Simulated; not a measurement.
**NH (singlet): one geometry, many settings at distance N1–H2 = 1.170 Å**

Aim: run NH (singlet) at one geometry under a spread of methods and options, and see what each costs and gives.

Computed with an electronic-structure code, Gaussian basis. Level: the settings change from run to run.

24 further runs of the same task are left out: 5 for a known fault of the program, 15 that didn't finish, 4 set aside as unsound or not needed.

## (1) The geometry

The geometry derives from a PBE0/def2-TZVP stationary point (not a proven minimum). One bond is set to the value named and the two fragments are kept rigid.

2 atoms, charge 0, spin multiplicity 1.

Atoms are counted from 1 here; the program's logs count them from 0.

Bond lengths: N1–H2 1.170 Å.

## (2) CISDT/6-31G

Input file in.yaml:

```yaml
crystal:
  periodic: [false, false, false]
  atoms:
    - {symbol: N, position_ang: [0.000000, 0.000000, 0.000000]}
    - {symbol: H, position_ang: [0.000000, 0.000000, 1.170000]}
basis:
  gaussian: {orbitals: 6-31G, point_charges: [{charge: 0.50, position_ang: [3.948, 0.947, -0.069]}]}
correlation: {active_space: {ras: {orbitals: [3, 0, 7], electrons: 6, max_holes: 3, max_particles: 3}, fixed_orbitals: true}}
accuracy: high
```

On the command line:

```console
dft run in.yaml --threads 1 --pin off --events-out ev --progress --plain --max-ram 2393MiB
```

Log:

```text
Functional definition: HF
  name "HF"
  cite "Fock, Z. Phys. 61, 126 (1930) doi:10.1007/BF01340294"
  parent pbe
  exchange = exact_x
  correlation = 0
241 factors; integrals over basis functions are off by at most 2.3e-9 eV
mean field evaluation 1: about -1491.7314 eV, gradient 7.3e0 eV
mean field evaluation 2: about -1491.7308 eV, gradient 7.3e0 eV
mean field evaluation 4: about -1491.9072 eV, gradient 2.9e-1 eV
mean field evaluation 8: about -1491.9075 eV, gradient 6.5e-3 eV
mean field evaluation 16: about -1491.8595 eV, gradient 1.6e-1 eV
mean field evaluation 32: about -1491.8199 eV, gradient 5.7e-2 eV
mean field -1491.90749930 eV, -54.8265893482 hartree, gradient 1.3e-8 eV, S^2 0.000000; 5 other end points of the search recorded, 0 dependent functions left out
reference -1491.90749930 eV, -54.8265893482 hartree; 4, 4 occupied and 7, 7 virtual orbitals, 241 factors
state -1494.80201892 eV, -54.9329609822 hartree
Total energy: -1494.80201892 eV, -54.9329609822 hartree
```

It took 0.25 s on 1 thread of Arm Neoverse V1, shared host.

From the report: 3,326 determinants.

## (3) CCSD(T) on RHF/aug-cc-pVDZ

Input file in.yaml:

```yaml
crystal:
  periodic: [false, false, false]
  atoms:
    - {symbol: N, position_ang: [0.000000, 0.000000, 0.000000]}
    - {symbol: H, position_ang: [0.000000, 0.000000, 1.170000]}
basis:
  gaussian: {orbitals: aug-cc-pVDZ}
magnetization: {spin_polarized: false}
correlation: {method: ccsd_t, electrons: all}
```

The command is unchanged.

Log, shortened:

```text
Functional definition: HF
  name "HF"
  cite "Fock, Z. Phys. 61, 126 (1930) doi:10.1007/BF01340294"
  parent pbe
[...]
315 factors; integrals over basis functions are off by at most 1.3e-3 eV
[...]
mean field -1492.61856812 eV, -54.8527206452 hartree, gradient 2.6e-6 eV, S^2 0.000000; 2 other end points of the search recorded, 0 dependent functions left out; unrestricted orbitals would lower it
[...]
unrestricted determinant -1494.65440996 eV, -54.9275364527 hartree, S^2 1.0107
reference -1492.61856812 eV, -54.8527206452 hartree; 4, 4 occupied and 28, 28 virtual orbitals, 315 factors
second order -3.65390423 eV of doubles, -0.00000000 eV of singles
cycle   1  -4.13872223 eV  change   -4.8e-1 eV  update   5.7e-2
[...]
cycle  14  -4.52020966 eV  change    4.8e-6 eV  update   1.4e-6
perturbative correction -0.21355377 eV, -0.0078479563 hartree
Total energy: -1497.35233155 eV, -55.0266832426 hartree
```

It took 0.36 s on 1 thread of Arm Neoverse V1, shared host.

From the report: correlation -4.7338 eV; T1 0.009; largest double amplitude 0.27.

## (4) CCSD(T) on RHF/6-31G

Edit in.yaml of step 3 so:

```diff
@@ -6,4 +6,5 @@
 basis:
-  gaussian: {orbitals: aug-cc-pVDZ}
+  gaussian: {orbitals: 6-31G}
 magnetization: {spin_polarized: false}
-correlation: {method: ccsd_t, electrons: all}
+correlation: {method: ccsd_t, electrons: outside_noble_gas, diis_vectors: 4}
+output: {forces: true}
```

Launched as before.

Log, shortened:

```text
Functional definition: HF
  name "HF"
  cite "Fock, Z. Phys. 61, 126 (1930) doi:10.1007/BF01340294"
  parent pbe
[...]
164 factors; integrals over basis functions are off by at most 3.1e-4 eV
[...]
mean field -1491.84291949 eV, -54.8242160837 hartree, gradient 2.8e-6 eV, S^2 0.000000; 2 other end points of the search recorded, 0 dependent functions left out; unrestricted orbitals would lower it
[...]
unrestricted determinant -1493.70508712 eV, -54.8926494818 hartree, S^2 1.0000
1 core orbitals not correlated: weight in the atoms' cores, before any rotation towards them, 1.000 or more for the frozen orbitals, at most 0.000 for the correlated occupied ones
reference -1491.84291949 eV, -54.8242160837 hartree; 3, 3 occupied and 7, 7 virtual orbitals, 164 factors
second order -2.04160111 eV of doubles, -0.00000000 eV of singles
cycle   1  -2.40078465 eV  change   -3.6e-1 eV  update   5.0e-2
[...]
cycle  18  -2.74560387 eV  change    2.3e-6 eV  update   6.3e-7
perturbative correction -0.13509499 eV, -0.0049646492 hartree
[...]
Total energy: -1494.72361835 eV, -54.9300798142 hartree
Atom 0 at     0.000000     0.000000     0.000000 Å, force    -0.000000     0.000000     2.471919 eV/Å
Atom 1 at     0.000000     0.000000     1.170000 Å, force     0.000000    -0.000000    -2.471919 eV/Å
Dipole moment:     0.000000    -0.000000     0.342737 e Å
```

Wall time 0.21 s (1 thread of Arm Neoverse V1, shared host).

From the report: correlation -2.8807 eV; T1 0.007; largest double amplitude 0.44.

## (5) CCSD on RHF/aug-cc-pVDZ

Input file in.yaml:

```yaml
crystal:
  periodic: [false, false, false]
  atoms:
    - {symbol: N, position_ang: [0.000000, 0.000000, 0.000000]}
    - {symbol: H, position_ang: [0.000000, 0.000000, 1.170000]}
basis:
  gaussian: {orbitals: aug-cc-pVDZ}
magnetization: {spin_polarized: false}
correlation: {method: ccsd, electrons: all}
accuracy: high
output: {forces: true}
```

The command is unchanged.

Log, shortened:

```text
Functional definition: HF
  name "HF"
  cite "Fock, Z. Phys. 61, 126 (1930) doi:10.1007/BF01340294"
  parent pbe
[...]
544 factors; integrals over basis functions are off by at most 2.7e-9 eV
[...]
mean field -1492.61856870 eV, -54.8527206666 hartree, gradient 1.4e-8 eV, S^2 0.000000; 2 other end points of the search recorded, 0 dependent functions left out; unrestricted orbitals would lower it
unrestricted determinant -1494.65441076 eV, -54.9275364822 hartree, S^2 1.0107
reference -1492.61856870 eV, -54.8527206666 hartree; 4, 4 occupied and 28, 28 virtual orbitals, 544 factors
second order -3.65391334 eV of doubles, -0.00000000 eV of singles
cycle   1  -4.13872666 eV  change   -4.8e-1 eV  update   5.7e-2
[...]
cycle  29  -4.52021150 eV  change  -5.2e-10 eV  update  3.3e-10
[...]
Total energy: -1497.13878020 eV, -55.0188353753 hartree
Atom 0 at     0.000000     0.000000     0.000000 Å, force    -0.000000    -0.000000     3.179761 eV/Å
Atom 1 at     0.000000     0.000000     1.170000 Å, force     0.000000     0.000000    -3.179761 eV/Å
Dipole moment:     0.000000     0.000000     0.291018 e Å
```

It took 0.91 s on 1 thread of Arm Neoverse V1, shared host.

From the report: correlation -4.5202 eV; T1 0.009; largest double amplitude 0.27.

## (6) CCSD/aug-cc-pVDZ

Edit in.yaml of step 5 so:

```diff
@@ -8,3 +8,4 @@
 magnetization: {spin_polarized: false}
-correlation: {method: ccsd, electrons: all}
+hamiltonian: {xc: {name: PBE}}
+correlation: {method: ccsd, electrons: valence}
 accuracy: high
```

Same command.

Log, shortened:

```text
Functional definition: PBE
  name "PBE"
  cite "Perdew, Burke & Ernzerhof, Phys. Rev. Lett. 77, 3865 (1996) doi:10.1103/PhysRevLett.77.3865"
  parent pbe
[...]
544 factors; integrals over basis functions are off by at most 2.7e-9 eV
[...]
mean field -1498.46981229 eV, -55.0677499025 hartree, gradient 4.6e-9 eV, S^2 0.000000; 4 other end points of the search recorded, 0 dependent functions left out; unrestricted orbitals would lower it
unrestricted determinant -1494.65441076 eV, -54.9275364822 hartree, S^2 1.0107
1 core orbitals not correlated: weight in the atoms' cores, before any rotation towards them, 1.000 or more for the frozen orbitals, at most 0.000 for the correlated occupied ones
reference -1492.41536691 eV, -54.8452531383 hartree; 3, 3 occupied and 28, 28 virtual orbitals, 544 factors
second order -3.75233091 eV of doubles, -0.14375361 eV of singles
cycle   1  -4.29277484 eV  change   -4.0e-1 eV  update   5.3e-2
[...]
cycle  30  -4.65039966 eV  change  -1.6e-10 eV  update  1.5e-10
[...]
Total energy: -1497.06576656 eV, -55.0161521736 hartree
Atom 0 at     0.000000     0.000000     0.000000 Å, force     0.000000     0.000000     3.179319 eV/Å
Atom 1 at     0.000000     0.000000     1.170000 Å, force    -0.000000    -0.000000    -3.179319 eV/Å
Dipole moment:    -0.000000    -0.000000     0.292107 e Å
```

It took 1.9 s on 1 thread of Arm Neoverse V1, shared host.

From the report: correlation -4.6504 eV; T1 0.014; largest double amplitude 0.28. The orbitals are Kohn-Sham ones, so correlation energy and T1 don't compare with those on Hartree-Fock orbitals.

## (7) HF/6-31++G**

Input file in.yaml:

```yaml
crystal:
  periodic: [false, false, false]
  atoms:
    - {symbol: N, position_ang: [0.000000, 0.000000, 0.000000]}
    - {symbol: H, position_ang: [0.000000, 0.000000, 1.170000]}
basis:
  gaussian: {orbitals: "6-31++G**", fitting: {mean_field: def2-universal-jkfit}}
magnetization: {spin_polarized: true, initial_magnetization: 0}
hamiltonian: {xc: hf}
output: {orbitals: {seedname: orbitals}}
```

The command is unchanged.

Log:

```text
Functional definition: HF
  name "HF"
  cite "Fock, Z. Phys. 61, 126 (1930) doi:10.1007/BF01340294"
  parent pbe
  exchange = exact_x
  correlation = 0
95 factors; integrals over basis functions are off by at most 2.6e-1 eV
mean field evaluation 1: about -1492.1761 eV, gradient 5.7e0 eV
mean field evaluation 2: about -1492.3857 eV, gradient 1.3e0 eV
mean field evaluation 4: about -1492.4021 eV, gradient 4.9e-2 eV
mean field evaluation 8: about -1492.4323 eV, gradient 5.2e-1 eV
mean field evaluation 16: about -1493.8060 eV, gradient 7.1e0 eV
mean field evaluation 32: about -1494.4227 eV, gradient 7.4e-5 eV
mean field -1494.42267413 eV, -54.9190203181 hartree, gradient 6.4e-5 eV, S^2 1.007227; 3 other end points of the search recorded, 0 dependent functions left out
reference -1494.42267413 eV, -54.9190203181 hartree; 4, 4 occupied and 21, 21 virtual orbitals, 95 factors
Total energy: -1494.42267413 eV, -54.9190203181 hartree
```

It took 0.09 s on 1 thread of Arm Neoverse V1, shared host.

From the report: ⟨S²⟩ of the determinant 1.007 (pure singlet: 0.00). The determinant is far from a pure spin state, so its energy mixes those of several spin states (harmless only where they are near-degenerate, as at dissociation).

## (8) CCSDT(Q)/B on RHF/def2-SVP

Input file in.yaml:

```yaml
crystal:
  periodic: [false, false, false]
  atoms:
    - {symbol: N, position_ang: [0.000000, 0.000000, 0.000000]}
    - {symbol: H, position_ang: [0.000000, 0.000000, 1.170000]}
basis:
  gaussian: {orbitals: def2-SVP, fitting: {mean_field: def2-universal-jkfit}}
magnetization: {spin_polarized: false}
correlation: {method: ccsdt_q_b, electrons: outside_noble_gas}
scf: {lower_state_search: off}
output: {forces: true}
```

The command is unchanged.

Log, shortened:

```text
Functional definition: HF
  name "HF"
  cite "Fock, Z. Phys. 61, 126 (1930) doi:10.1007/BF01340294"
  parent pbe
[...]
95 factors; integrals over basis functions are off by at most 3.3e-1 eV
[...]
mean field -1490.96032394 eV, -54.7917812955 hartree, gradient 5.7e-6 eV, S^2 0.000000; 0 other end points of the search recorded, 0 dependent functions left out; unrestricted orbitals would lower it
1 core orbitals not correlated: weight in the atoms' cores, before any rotation towards them, 1.000 or more for the frozen orbitals, at most 0.000 for the correlated occupied ones
reference -1490.96032394 eV, -54.7917812955 hartree; 3, 3 occupied and 15, 15 virtual orbitals, 95 factors
second order -3.33436856 eV of doubles, -0.00000000 eV of singles
cycle   1  -3.82115315 eV  change   -4.9e-1 eV  update   5.4e-2
[...]
cycle  19  -4.62142608 eV  change   -7.9e-8 eV  update   3.9e-7
perturbative correction -0.01817798 eV, -0.0006680284 hartree
WARN: these amplitudes may be one of several solutions (largest doubles amplitude 0.96, level shift 0.00 eV)
[...]
Total energy: -1495.59992800 eV, -54.9622836000 hartree
Atom 0 at     0.000000     0.000000     0.000000 Å, force     0.000000     0.000000     3.235808 eV/Å
Atom 1 at     0.000000     0.000000     1.170000 Å, force    -0.000000    -0.000000    -3.235808 eV/Å
Dipole moment:     0.000000     0.000000     0.309556 e Å
Checks for a lower state left out: starts, cluster_reference, orbital_swaps, neighbouring_geometries, increment
```

It took 1.2 s on 1 thread of Arm Neoverse V1, shared host.

From the report: correlation -4.6396 eV; T1 0.008; largest double amplitude 0.96. The report flags that the cluster equations may have other roots.

## (9) FCI/cc-pVDZ

Input file in.yaml:

```yaml
crystal:
  periodic: [false, false, false]
  atoms:
    - {symbol: N, position_ang: [0.000000, 0.000000, 0.000000]}
    - {symbol: H, position_ang: [0.000000, 0.000000, 1.170000]}
basis:
  gaussian: {orbitals: cc-pVDZ, fitting: {mean_field: def2-universal-jkfit}}
correlation: {method: fci, electrons: valence}
```

Same command.

Log, shortened:

```text
Functional definition: HF
  name "HF"
  cite "Fock, Z. Phys. 61, 126 (1930) doi:10.1007/BF01340294"
  parent pbe
[...]
95 factors; integrals over basis functions are off by at most 3.5e-1 eV
[...]
mean field -1492.41692248 eV, -54.8453103046 hartree, gradient 6.7e-6 eV, S^2 0.000000; 2 other end points of the search recorded, 0 dependent functions left out; unrestricted orbitals would lower it
[...]
unrestricted determinant -1494.49294629 eV, -54.9216027726 hartree, S^2 1.0073
1 core orbitals not correlated: weight in the atoms' cores, before any rotation towards them, 1.000 or more for the frozen orbitals, at most 0.000 for the correlated occupied ones
reference -1492.41692248 eV, -54.8453103046 hartree; 3, 3 occupied and 15, 15 virtual orbitals, 95 factors
state -1497.09647119 eV, -55.0172805479 hartree
Total energy: -1497.09647119 eV, -55.0172805479 hartree
```

Wall time 1 s (1 thread of Arm Neoverse V1, shared host).

From the report: 166,400 determinants, symmetry A2.

## (10) BCCD on UHF/x2c-TZVPPall

Input file in.yaml:

```yaml
crystal:
  periodic: [false, false, false]
  atoms:
    - {symbol: N, position_ang: [0.000000, 0.000000, 0.000000]}
    - {symbol: H, position_ang: [0.000000, 0.000000, 1.170000]}
basis:
  gaussian: {orbitals: x2c-TZVPPall}
magnetization: {spin_polarized: true, initial_magnetization: 0}
correlation: {method: bccd, electrons: outside_noble_gas}
accuracy: high
scf: {lower_state_search: off}
output: {forces: true}
```

Launched as before.

Log, shortened:

```text
Functional definition: HF
  name "HF"
  cite "Fock, Z. Phys. 61, 126 (1930) doi:10.1007/BF01340294"
  parent pbe
[...]
605 factors; integrals over basis functions are off by at most 3.2e-9 eV
[...]
mean field -1495.76368167 eV, -54.9683014364 hartree, gradient 1.1e-8 eV, S^2 1.010714; 2 other end points of the search recorded, 0 dependent functions left out
1 core orbitals not correlated: weight in the atoms' cores, before any rotation towards them, 1.000 or more for the frozen orbitals, at most 0.000 for the correlated occupied ones
reference -1495.76368167 eV, -54.9683014364 hartree; 3, 3 occupied and 41, 41 virtual orbitals, 605 factors
second order -3.77593050 eV of doubles, -0.00000000 eV of singles
cycle   1  -4.20950254 eV  change   -4.3e-1 eV  update   4.6e-2
[...]
cycle  28  -4.58544587 eV  change   2.8e-10 eV  update  1.1e-10
[...]
Total energy: -1500.34912754 eV, -55.1368134639 hartree
Relativity: scalar
Atom 0 at     0.000000     0.000000     0.000000 Å, force     0.000000    -0.000000     3.337430 eV/Å
Atom 1 at     0.000000     0.000000     1.170000 Å, force    -0.000000     0.000000    -3.337430 eV/Å
Dipole moment:    -0.000000     0.000000     0.305154 e Å
Checks for a lower state left out: starts, cluster_reference, orbital_swaps, neighbouring_geometries, increment
```

Wall time 5.5 s (1 thread of Arm Neoverse V1, shared host).

From the report: ⟨S²⟩ of the determinant 1.011 (pure singlet: 0.00); correlation -4.5854 eV; largest double amplitude 0.26. The determinant is far from a pure spin state, so its energy mixes those of several spin states (harmless only where they are near-degenerate, as at dissociation).

## (11) The runs in one table

Where basis and cores are those of an earlier FCI/aug-cc-pVDZ run (-1497.5615 eV), and the state is the same kind, the miss against it is given. † marks a result that the program doubts.

| level | correlated | functions | energy (eV) | from FCI (meV) | time |
| --- | --- | --- | --- | --- | --- |
| CISDT/6-31G (beside a point charge) | valence | 11 | -1494.8020 |  | 0.25 s |
| CCSD(T) on RHF/aug-cc-pVDZ | all | 32 | -1497.3523 |  | 0.36 s |
| CCSD(T) on RHF/6-31G | outside noble gas | 11 | -1494.7236 |  | 0.21 s |
| CCSD on RHF/aug-cc-pVDZ | all | 32 | -1497.1388 |  | 0.91 s |
| CCSD/aug-cc-pVDZ (on PBE orbitals) | valence | 32 | -1497.0658 | 495.7 | 1.9 s |
| HF/6-31++G** |  | 25 | -1494.4227 |  | 0.09 s |
| CCSDT(Q)/B on RHF/def2-SVP † | outside noble gas | 19 | -1495.5999 |  | 1.2 s |
| FCI/cc-pVDZ | valence | 19 | -1497.0965 |  | 1 s |
| BCCD on UHF/x2c-TZVPPall | outside noble gas | 45 | -1500.3491 |  | 5.5 s |

## (12) What came out

```
quantity                            value
    runs                                9
quickest             HF/6-31++G**, 0.09 s
 slowest  BCCD on UHF/x2c-TZVPPall, 5.5 s
```

**Reading.** Total energies in different bases, with other cores or another treatment of relativity can't be set against each other. BCCD on UHF/x2c-TZVPPall took 61 times as long as HF/6-31++G**; the jobs differ in more than the method. Cores frozen from Kohn-Sham orbitals shift the total energy.
